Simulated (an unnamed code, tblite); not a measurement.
**The cluster TaTe₂: spin states and exact exchange**

Aim: set other spin states of the cluster TaTe₂ against its doublet, on many levels of theory.

Computed with the unnamed code, Gaussian basis. Level: as each input shows.

The runs, in order: quartet, relaxed (GFN1-xTB, GFN2-xTB, PBE0-D4/def2-TZVP, PBE-D4/def2-TZVP, r2SCAN-D4/def2-TZVP, BHLYP-D4/def2-TZVP, r2SCAN0-D4/def2-TZVP, ωB97X-V/def2-TZVP, HF/def2-TZVP, B2PLYP/def2-TZVP, LC-ωPBE(0.10)/def2-TZVP, LC-ωPBE(0.15)/def2-TZVP, LC-ωPBE(0.20)/def2-TZVP, LC-ωPBE(0.30)/def2-TZVP, CCSD(T)/def2-SVP, MP2/def2-TZVP, RPA/def2-TZVP); the doublet's energies come from earlier runs.

1 further run of the same task is left out (set aside as unsound or not needed). Runs told in other sessions of the task aren't counted.

### 1 The geometry

The doublet was relaxed beforehand with PBE-D4/def2-TZVP. At that level it is the lowest of the isomers that a small search found.

3 atoms, charge 0, spin multiplicity 2.

Atoms are counted from 1 here; the program's logs count them from 0.

Bond lengths: Ta1–Te2 2.679 Å, Ta1–Te3 2.679 Å, Te2–Te3 2.740 Å. Angles: Te2–Ta1–Te3 61.5°, Ta1–Te2–Te3 59.2°, Ta1–Te3–Te2 59.2°.

Ta, Te take a core potential in the def2 sets. No spin-orbit coupling is included.

### 2 Relaxing the quartet

Input file in.yaml:

```yaml
crystal:
  periodic: [false, false, false]
  atoms:
    - {symbol: Ta, position_ang: [1.404601, -0.605725, 0.123395]}
    - {symbol: Te, position_ang: [-0.621549, 0.211973, -1.426461]}
    - {symbol: Te, position_ang: [-0.783052, 0.393752, 1.303056]}
basis:
  gaussian: {orbitals: def2-TZVP}
magnetization: {spin_polarized: true, initial_magnetization: 3}
hamiltonian: {xc: pbe, dispersion: d4}
scf: {lower_state_search: "off"}
output: {orbitals: {seedname: orbitals}}
relax: {f_tol: 0.02, max_steps: 100}
```

On the command line:

```console
$ dft run in.yaml --threads 4 --pin off --events-out ev --progress --plain --max-ram 3916MiB
```

Output:

```text
Functional definition: PBE
  name "PBE"
  cite "Perdew, Burke & Ernzerhof, Phys. Rev. Lett. 77, 3865 (1996) doi:10.1103/PhysRevLett.77.3865"
  parent pbe
  parameter kappa = 0.804
  parameter beta = 0.06672455060314922
  exchange = pbe_x(kappa = kappa, mu = beta*pi^2/3)
  correlation = pbe_c(beta = beta)
these checks for a lower state are left out or cut short: stability, starts, cluster_reference, orbital_swaps, neighbouring_geometries, increment
1109 factors; their error is unknown
mean field evaluation 1: about -16133.4021 eV, gradient 3.0e1 eV
mean field evaluation 2: about -16089.2056 eV, gradient 8.0e1 eV
mean field evaluation 4: about -16136.5445 eV, gradient 1.7e1 eV
mean field evaluation 8: about -16138.3042 eV, gradient 1.8e-1 eV
mean field evaluation 16: about -16138.0496 eV, gradient 7.5e-4 eV
mean field -16138.04957546 eV, -593.0623831354 hartree, gradient 2.1e-6 eV, S^2 3.866643; 0 other end points of the search recorded, 0 dependent functions left out
the calculation of the forces begins
reference -16138.04960956 eV, -593.0623843886 hartree; 32, 29 occupied and 108, 111 virtual orbitals, 1109 factors
relax step   1: F+E_penalty+E_count = -16138.21564694 eV  Δ(F+E_penalty+E_count) = +0.000e0 eV  max|allowed force component| = 2.592e-1 eV/Å  Δτ_max = 0.0000 Å  (24 SCF iters, accepted)
these checks for a lower state are left out or cut short: stability, starts, cluster_reference, orbital_swaps, neighbouring_geometries, increment
1109 factors; their error is unknown
mean field evaluation 32: about -16138.0481 eV, gradient 3.4e-3 eV
mean field -16138.04813281 eV, -593.0623301190 hartree, gradient 1.9e-6 eV, S^2 3.881760; 0 other end points of the search recorded, 0 dependent functions left out
the calculation of the forces begins
reference -16138.04816702 eV, -593.0623313762 hartree; 32, 29 occupied and 108, 111 virtual orbitals, 1109 factors
relax step   2: F+E_penalty+E_count = -16138.21404551 eV  Δ(F+E_penalty+E_count) = +1.601e-3 eV  max|allowed force component| = 2.991e-1 eV/Å  Δτ_max = 0.0285 Å  (28 SCF iters, rejected (line search))
these checks for a lower state are left out or cut short: stability, starts, cluster_reference, orbital_swaps, neighbouring_geometries, increment
1109 factors; their error is unknown
mean field -16138.05265813 eV, -593.0624964212 hartree, gradient 1.6e-6 eV, S^2 3.873538; 0 other end points of the search recorded, 0 dependent functions left out
the calculation of the forces begins
reference -16138.05269228 eV, -593.0624976762 hartree; 32, 29 occupied and 108, 111 virtual orbitals, 1109 factors
relax step   3: F+E_penalty+E_count = -16138.21866533 eV  Δ(F+E_penalty+E_count) = -3.018e-3 eV  max|allowed force component| = 6.538e-3 eV/Å  Δτ_max = 0.0133 Å  (30 SCF iters, accepted)
Total energy: -16138.21869948 eV, -593.0685983282 hartree
Atom 0 at     1.416774    -0.610974     0.124479 Å, force    -0.006538     0.002822    -0.000517 eV/Å
Atom 1 at    -0.627502     0.214439    -1.429456 Å, force     0.003231    -0.001398     0.000157 eV/Å
Atom 2 at    -0.789272     0.396535     1.304967 Å, force     0.003307    -0.001423     0.000360 eV/Å
Dipole moment:     0.537377    -0.231740     0.047213 e Å
Checks for a lower state left out: stability, starts, cluster_reference, orbital_swaps, neighbouring_geometries, increment
```

Run time: 6 s. Hardware: 4 threads of Arm Neoverse V2, shared host.

The steps of the relaxation: (the energy doesn't fall at every step)

| step | energy from step 1 (eV) | largest force component (eV/Å) |
| --- | --- | --- |
| 1 | 0.0000 | 0.2592 |
| 2 | 0.0016 | 0.2991 |
| 3 | -0.0030 | 0.0065 |

Distances of close pairs at the start and the end, largest changes first:

| bond | before (Å) | after (Å) | change (Å) |
| --- | --- | --- | --- |
| Ta1–Te2 | 2.679 | 2.697 | +0.018 |
| Ta1–Te3 | 2.679 | 2.697 | +0.018 |
| Te2–Te3 | 2.740 | 2.745 | +0.005 |

### 3 Quartet, first pass, PBE0-D4/def2-SVP

start.molden holds the orbitals of an earlier run on this state, given as this run's starting guess.

Input file in.yaml:

```yaml
crystal:
  periodic: [false, false, false]
  atoms:
    - {symbol: Ta, position_ang: [1.416774, -0.610974, 0.124479]}
    - {symbol: Te, position_ang: [-0.627502, 0.214439, -1.429456]}
    - {symbol: Te, position_ang: [-0.789272, 0.396535, 1.304967]}
basis:
  gaussian: {orbitals: def2-SVP, initial_orbitals: start.molden}
magnetization: {spin_polarized: true, initial_magnetization: 3}
hamiltonian: {xc: pbe0, dispersion: d4}
output: {orbitals: {seedname: orbitals}}
```

Launched as before.

Output:

```text
Functional definition: PBE0
  name "PBE0"
  cite "Adamo & Barone, J. Chem. Phys. 110, 6158 (1999) doi:10.1063/1.478522"
  cite "Perdew, Burke & Ernzerhof, Phys. Rev. Lett. 77, 3865 (1996) doi:10.1103/PhysRevLett.77.3865"
  parent pbe
  parameter a = 0.25
  parameter kappa = 0.804
  parameter beta = 0.06672455060314922
  exchange = (1 - a)*pbe_x(kappa = kappa, mu = beta*pi^2/3) + a*exact_x
  correlation = pbe_c(beta = beta)
983 factors; integrals over basis functions are off by at most 2.9e-4 eV
mean field evaluation 1: about -16136.4718 eV, gradient 3.3e1 eV
mean field evaluation 2: about -16136.7420 eV, gradient 7.0e-1 eV
mean field evaluation 4: about -16136.8508 eV, gradient 2.6e-2 eV
mean field evaluation 8: about -16136.8508 eV, gradient 9.2e-6 eV
mean field evaluation 16: about -16136.1105 eV, gradient 6.9e-1 eV
mean field evaluation 32: about -16136.2296 eV, gradient 1.2e-3 eV
mean field evaluation 64: about -16136.4389 eV, gradient 9.1e-1 eV
mean field -16136.85077557 eV, -593.0183280520 hartree, gradient 9.6e-6 eV, S^2 3.876364; 8 other end points of the search recorded, 0 dependent functions left out
reference -16136.85080082 eV, -593.0183289797 hartree; 32, 29 occupied and 52, 55 virtual orbitals, 983 factors
Total energy: -16136.99194594 eV, -593.0235159673 hartree
```

It took 12 s on 4 threads of Arm Neoverse V2, shared host.

Report: HOMO -5.15 eV, LUMO -2.81 eV (over both spins); ⟨S²⟩ 3.876 (pure: 3.75).

### 4 Quartet, GFN1-xTB

Tight binding, by tblite at 300 K electronic temperature and without a spin-polarisation term:

```python
tblite.interface.Calculator('GFN1-xTB', numbers, positions, charge=0, uhf=3).singlepoint()
```

Energy -258.5209 eV.

### 5 Quartet, GFN2-xTB

Tight binding, by tblite at 300 K electronic temperature and without a spin-polarisation term:

```python
tblite.interface.Calculator('GFN2-xTB', numbers, positions, charge=0, uhf=3).singlepoint()
```

Energy -220.3873 eV.

### 6 Quartet, PBE0-D4/def2-TZVP

Edit in.yaml of step 3 so:

```diff
@@ -7,5 +7,6 @@
 basis:
-  gaussian: {orbitals: def2-SVP, initial_orbitals: start.molden}
+  gaussian: {orbitals: def2-TZVP, initial_orbitals: start.molden}
 magnetization: {spin_polarized: true, initial_magnetization: 3}
 hamiltonian: {xc: pbe0, dispersion: d4}
+scf: {omitted_lower_state_checks: [starts]}
 output: {orbitals: {seedname: orbitals}}
```

Same command.

Output:

```text
Functional definition: PBE0
  name "PBE0"
  cite "Adamo & Barone, J. Chem. Phys. 110, 6158 (1999) doi:10.1063/1.478522"
  cite "Perdew, Burke & Ernzerhof, Phys. Rev. Lett. 77, 3865 (1996) doi:10.1103/PhysRevLett.77.3865"
  parent pbe
  parameter a = 0.25
  parameter kappa = 0.804
  parameter beta = 0.06672455060314922
  exchange = (1 - a)*pbe_x(kappa = kappa, mu = beta*pi^2/3) + a*exact_x
  correlation = pbe_c(beta = beta)
these checks for a lower state are left out or cut short: starts
1284 factors; their error is unknown
mean field evaluation 1: about -16136.8911 eV, gradient 2.9e1 eV
mean field evaluation 2: about -16137.4497 eV, gradient 9.1e-1 eV
mean field evaluation 4: about -16137.7494 eV, gradient 5.0e-1 eV
mean field evaluation 8: about -16137.7499 eV, gradient 5.5e-5 eV
mean field -16137.74991027 eV, -593.0513706427 hartree, gradient 9.7e-6 eV, S^2 3.872768; 0 other end points of the search recorded, 0 dependent functions left out
reference -16137.74993601 eV, -593.0513715886 hartree; 32, 29 occupied and 108, 111 virtual orbitals, 1284 factors
Total energy: -16137.89108113 eV, -593.0565585762 hartree
Checks for a lower state left out: starts
```

It took 6 s on 4 threads of Arm Neoverse V2, shared host.

HOMO -5.21 eV, LUMO -2.80 eV (over both spins); ⟨S²⟩ 3.873 (pure: 3.75).

### 7 Quartet, PBE-D4/def2-TZVP

Edit in.yaml of step 6 so:

```diff
@@ -9,3 +9,3 @@
 magnetization: {spin_polarized: true, initial_magnetization: 3}
-hamiltonian: {xc: pbe0, dispersion: d4}
+hamiltonian: {xc: pbe, dispersion: d4}
 scf: {omitted_lower_state_checks: [starts]}
```

Same command.

Output:

```text
Functional definition: PBE
  name "PBE"
  cite "Perdew, Burke & Ernzerhof, Phys. Rev. Lett. 77, 3865 (1996) doi:10.1103/PhysRevLett.77.3865"
  parent pbe
  parameter kappa = 0.804
  parameter beta = 0.06672455060314922
  exchange = pbe_x(kappa = kappa, mu = beta*pi^2/3)
  correlation = pbe_c(beta = beta)
these checks for a lower state are left out or cut short: starts
1109 factors; their error is unknown
mean field evaluation 1: about -16138.1995 eV, gradient 5.1e0 eV
mean field evaluation 2: about -16138.3070 eV, gradient 1.6e-1 eV
mean field evaluation 4: about -16138.0527 eV, gradient 3.1e-3 eV
mean field evaluation 8: about -16138.0527 eV, gradient 6.0e-5 eV
mean field -16138.05265813 eV, -593.0624964211 hartree, gradient 1.6e-5 eV, S^2 3.873538; 0 other end points of the search recorded, 0 dependent functions left out
reference -16138.05269228 eV, -593.0624976762 hartree; 32, 29 occupied and 108, 111 virtual orbitals, 1109 factors
Total energy: -16138.21869947 eV, -593.0685983281 hartree
Checks for a lower state left out: starts
```

Wall time 2.6 s (4 threads of Arm Neoverse V2, shared host).

Report: HOMO -3.95 eV, LUMO -3.49 eV (over both spins); ⟨S²⟩ 3.874 (pure: 3.75).

### 8 Quartet, r2SCAN-D4/def2-TZVP

Edit in.yaml of step 7 so:

```diff
@@ -9,3 +9,3 @@
 magnetization: {spin_polarized: true, initial_magnetization: 3}
-hamiltonian: {xc: pbe, dispersion: d4}
+hamiltonian: {xc: r2scan, dispersion: d4}
 scf: {omitted_lower_state_checks: [starts]}
```

Same command.

Output:

```text
Functional definition: r2SCAN
  name "r2SCAN"
  cite "Furness, Kaplan, Ning, Perdew & Sun, J. Phys. Chem. Lett. 11, 8208 (2020) doi:10.1021/acs.jpclett.0c02405"
  cite "Furness, Kaplan, Ning, Perdew & Sun, J. Phys. Chem. Lett. 11, 9248 (2020) doi:10.1021/acs.jpclett.0c03077"
  parent r2scan
  parameter k0 = 0.174
  parameter k1 = 0.065
  parameter a1 = 4.9479
  exchange = r2scan_x(k0 = k0, k1 = k1, a1 = a1)
  correlation = r2scan_c
these checks for a lower state are left out or cut short: starts
1109 factors; their error is unknown
mean field evaluation 1: about -16144.2554 eV, gradient 4.3e0 eV
mean field evaluation 2: about -16144.3111 eV, gradient 1.1e-1 eV
mean field evaluation 4: about -16144.0513 eV, gradient 4.7e-3 eV
mean field evaluation 8: about -16144.0513 eV, gradient 8.2e-5 eV
mean field -16144.05132257 eV, -593.2829432734 hartree, gradient 2.1e-5 eV, S^2 3.915402; 0 other end points of the search recorded, 0 dependent functions left out
reference -16144.05133891 eV, -593.2829438738 hartree; 32, 29 occupied and 108, 111 virtual orbitals, 1109 factors
Total energy: -16144.07786784 eV, -593.2839187939 hartree
Checks for a lower state left out: starts
```

It took 8 s on 4 threads of Arm Neoverse V2, shared host.

From the report: HOMO -4.35 eV, LUMO -3.43 eV (over both spins); ⟨S²⟩ 3.915 (pure: 3.75). Doubts: spin contamination.

### 9 Quartet, BHLYP-D4/def2-TZVP

Edit in.yaml of step 8 so:

```diff
@@ -9,3 +9,3 @@
 magnetization: {spin_polarized: true, initial_magnetization: 3}
-hamiltonian: {xc: r2scan, dispersion: d4}
+hamiltonian: {xc: {name: BHLYP}, dispersion: d4}
 scf: {omitted_lower_state_checks: [starts]}
```

Launched as before.

Output:

```text
Functional definition: BHLYP
  name "BHLYP"
  cite "Becke, J. Chem. Phys. 98, 1372 (1993) doi:10.1063/1.464304"
  cite "Becke, Phys. Rev. A 38, 3098 (1988) doi:10.1103/PhysRevA.38.3098"
  cite "Lee, Yang & Parr, Phys. Rev. B 37, 785 (1988) doi:10.1103/PhysRevB.37.785"
  parameter a = 0.5
  exchange = (1 - a)*b88_x + a*exact_x
  correlation = lyp_c
these checks for a lower state are left out or cut short: starts
1470 factors; their error is unknown
mean field evaluation 1: about -16129.8286 eV, gradient 4.8e0 eV
mean field evaluation 2: about -16129.9385 eV, gradient 2.6e-1 eV
mean field evaluation 4: about -16130.7691 eV, gradient 1.2e0 eV
mean field evaluation 8: about -16130.7717 eV, gradient 4.1e-5 eV
mean field -16130.77167812 eV, -592.7949253412 hartree, gradient 1.8e-5 eV, S^2 3.791253; 0 other end points of the search recorded, 0 dependent functions left out
reference -16130.77181210 eV, -592.7949302648 hartree; 32, 29 occupied and 108, 111 virtual orbitals, 1470 factors
Total energy: -16131.15226358 eV, -592.8089115987 hartree
Checks for a lower state left out: starts
```

It took 11 s on 4 threads of Arm Neoverse V2, shared host; peak memory 0.76 GiB.

HOMO -6.29 eV, LUMO -2.16 eV (over both spins); ⟨S²⟩ 3.791 (pure: 3.75).

### 10 Quartet, r2SCAN0-D4/def2-TZVP

Edit in.yaml of step 9 so:

```diff
@@ -9,3 +9,3 @@
 magnetization: {spin_polarized: true, initial_magnetization: 3}
-hamiltonian: {xc: {name: BHLYP}, dispersion: d4}
+hamiltonian: {xc: {name: r2SCAN0}, dispersion: d4}
 scf: {omitted_lower_state_checks: [starts]}
```

Same command.

Output:

```text
Functional definition: r2SCAN0
  name "r2SCAN0"
  cite "Bursch, Neugebauer, Ehlert & Grimme, J. Chem. Phys. 156, 134105 (2022) doi:10.1063/5.0086040"
  cite "Furness, Kaplan, Ning, Perdew & Sun, J. Phys. Chem. Lett. 11, 8208 (2020) doi:10.1021/acs.jpclett.0c02405"
  cite "Furness, Kaplan, Ning, Perdew & Sun, J. Phys. Chem. Lett. 11, 9248 (2020) doi:10.1021/acs.jpclett.0c03077"
  parent r2scan
  parameter a = 0.25
  parameter k0 = 0.174
  parameter k1 = 0.065
  parameter a1 = 4.9479
  exchange = (1 - a)*r2scan_x(k0 = k0, k1 = k1, a1 = a1) + a*exact_x
  correlation = r2scan_c
these checks for a lower state are left out or cut short: starts
1284 factors; their error is unknown
mean field evaluation 1: about -16140.8142 eV, gradient 2.4e0 eV
mean field evaluation 2: about -16140.8404 eV, gradient 4.3e-2 eV
mean field evaluation 4: about -16141.1272 eV, gradient 1.4e-3 eV
mean field evaluation 8: about -16141.1272 eV, gradient 5.2e-5 eV
mean field -16141.12717180 eV, -593.1754827145 hartree, gradient 1.5e-5 eV, S^2 3.895657; 0 other end points of the search recorded, 0 dependent functions left out
reference -16141.12718445 eV, -593.1754831794 hartree; 32, 29 occupied and 108, 111 virtual orbitals, 1284 factors
Total energy: -16141.16492571 eV, -593.1768701454 hartree
Checks for a lower state left out: starts
```

Wall time 21 s (4 threads of Arm Neoverse V2, shared host); peak memory 0.79 GiB.

Report: HOMO -5.47 eV, LUMO -2.78 eV (over both spins); ⟨S²⟩ 3.896 (pure: 3.75).

### 11 Quartet, ωB97X-V/def2-TZVP

Edit in.yaml of step 10 so:

```diff
@@ -9,3 +9,3 @@
 magnetization: {spin_polarized: true, initial_magnetization: 3}
-hamiltonian: {xc: {name: r2SCAN0}, dispersion: d4}
+hamiltonian: {xc: {name: wB97X-V}}
 scf: {omitted_lower_state_checks: [starts]}
```

Same command.

Output:

```text
Functional definition: wB97X-V
  name "wB97X-V"
  cite "Mardirossian & Head-Gordon, Phys. Chem. Chem. Phys. 16, 9904 (2014) doi:10.1039/C3CP54374A"
  cite "Becke, J. Chem. Phys. 107, 8554 (1997) doi:10.1063/1.475007"
  cite "Vydrov & Van Voorhis, J. Chem. Phys. 133, 244103 (2010) doi:10.1063/1.3521275"
  parameter omega = 0.3/bohr
  parameter cx = 0.167
  parameter cx1 = 0.603
  parameter cx2 = 1.194
  parameter css0 = 0.556
  parameter css1 = -0.257
  parameter cos0 = 1.219
  parameter cos1 = -1.850
  parameter b = 6.0
  parameter c = 0.01
  exchange = spin_sum(e_x_unif_sr(omega)*poly(b97_u_x, 1 - cx, cx1, cx2)) + cx*exact_x_sr(omega) + exact_x_lr(omega)
  correlation = spin_sum(e_c_pw_same_spin*poly(b97_u_same, css0, css1))
      + integral(e_c_pw_opposite_spin*poly(b97_u_opposite, cos0, cos1)) + vv10(b, c)
these checks for a lower state are left out or cut short: starts
1183 factors; their error is unknown
240 factors; integrals over basis functions are off by at most 6.3e-5 eV
mean field evaluation 1: about -16134.6062 eV, gradient 4.2e0 eV
mean field evaluation 2: about -16134.7720 eV, gradient 3.7e-1 eV
mean field evaluation 4: about -16134.8824 eV, gradient 3.4e-1 eV
mean field evaluation 8: about -16134.8827 eV, gradient 1.4e-5 eV
mean field -16134.88266647 eV, -592.9460013764 hartree, gradient 7.7e-6 eV, S^2 3.781037; 0 other end points of the search recorded, 0 dependent functions left out
reference -16134.88266601 eV, -592.9460013597 hartree; 32, 29 occupied and 108, 111 virtual orbitals, 1183 factors
Total energy: -16134.88266601 eV, -592.9460013597 hartree
Checks for a lower state left out: starts
```

Run time: 36 s. Hardware: 4 threads of Arm Neoverse V2, shared host; peak memory 0.94 GiB.

From the report: HOMO -7.54 eV, LUMO -1.06 eV (over both spins); ⟨S²⟩ 3.781 (pure: 3.75).

### 12 Quartet, HF/def2-TZVP

Edit in.yaml of step 11 so:

```diff
@@ -9,3 +9,3 @@
 magnetization: {spin_polarized: true, initial_magnetization: 3}
-hamiltonian: {xc: {name: wB97X-V}}
+hamiltonian: {xc: hf}
 scf: {omitted_lower_state_checks: [starts]}
```

Launched as before.

Output:

```text
Functional definition: HF
  name "HF"
  cite "Fock, Z. Phys. 61, 126 (1930) doi:10.1007/BF01340294"
  parent pbe
  exchange = exact_x
  correlation = 0
these checks for a lower state are left out or cut short: starts
1335 factors; integrals over basis functions are off by at most 4.4e-4 eV
mean field evaluation 1: about -16064.8479 eV, gradient 1.2e1 eV
mean field evaluation 2: about -16065.6866 eV, gradient 1.0e0 eV
mean field evaluation 4: about -16065.7495 eV, gradient 3.2e-1 eV
mean field evaluation 8: about -16065.7508 eV, gradient 9.4e-5 eV
mean field -16065.75079286 eV, -590.4054518805 hartree, gradient 3.9e-6 eV, S^2 3.849370; 0 other end points of the search recorded, 0 dependent functions left out
reference -16065.75079286 eV, -590.4054518805 hartree; 32, 29 occupied and 108, 111 virtual orbitals, 1335 factors
Total energy: -16065.75079286 eV, -590.4054518805 hartree
Checks for a lower state left out: starts
```

It took 3.1 s on 4 threads of Arm Neoverse V2, shared host.

Report: HOMO -7.22 eV, LUMO -0.32 eV (over both spins); ⟨S²⟩ 3.849 (pure: 3.75).

### 13 Quartet, B2PLYP/def2-TZVP

Edit in.yaml of step 12 so:

```diff
@@ -9,4 +9,3 @@
 magnetization: {spin_polarized: true, initial_magnetization: 3}
-hamiltonian: {xc: hf}
+hamiltonian: {xc: {name: B2PLYP}}
 scf: {omitted_lower_state_checks: [starts]}
-output: {orbitals: {seedname: orbitals}}
```

Same command.

Output:

```text
Functional definition: B2PLYP
  name "B2PLYP"
  cite "Grimme, J. Chem. Phys. 124, 034108 (2006) doi:10.1063/1.2148954"
  cite "Becke, Phys. Rev. A 38, 3098 (1988) doi:10.1103/PhysRevA.38.3098"
  cite "Lee, Yang & Parr, Phys. Rev. B 37, 785 (1988) doi:10.1103/PhysRevB.37.785"
  parameter a = 0.53
  parameter c = 0.27
  exchange = (1 - a)*b88_x + a*exact_x
  correlation = (1 - c)*lyp_c + c*(mp2_os + mp2_ss)
these checks for a lower state are left out or cut short: starts
1335 factors; integrals over basis functions are off by at most 4.4e-4 eV
mean field evaluation 1: about -16113.3567 eV, gradient 4.6e0 eV
mean field evaluation 2: about -16113.4791 eV, gradient 2.0e-1 eV
mean field evaluation 4: about -16113.6984 eV, gradient 2.2e-2 eV
mean field evaluation 8: about -16113.6984 eV, gradient 2.1e-6 eV
mean field -16113.69844585 eV, -592.1674956278 hartree, gradient 2.5e-6 eV, S^2 3.815347; 0 other end points of the search recorded, 0 dependent functions left out
8 core orbitals not correlated: weight in the atoms' cores, before any rotation towards them, 1.000 or more for the frozen orbitals, at most 0.000 for the correlated occupied ones
reference -16113.69857111 eV, -592.1675002311 hartree; 24, 21 occupied and 108, 111 virtual orbitals, 1335 factors
second order -38.47878964 eV of doubles, -0.00000000 eV of singles
Total energy: -16124.08784431 eV, -592.5492989792 hartree
Checks for a lower state left out: starts
```

Run time: 8.5 s. Hardware: 4 threads of Arm Neoverse V2, shared host.

From the report: ⟨S²⟩ 3.815 (pure: 3.75).

(Part 1 of 2 ends here.)
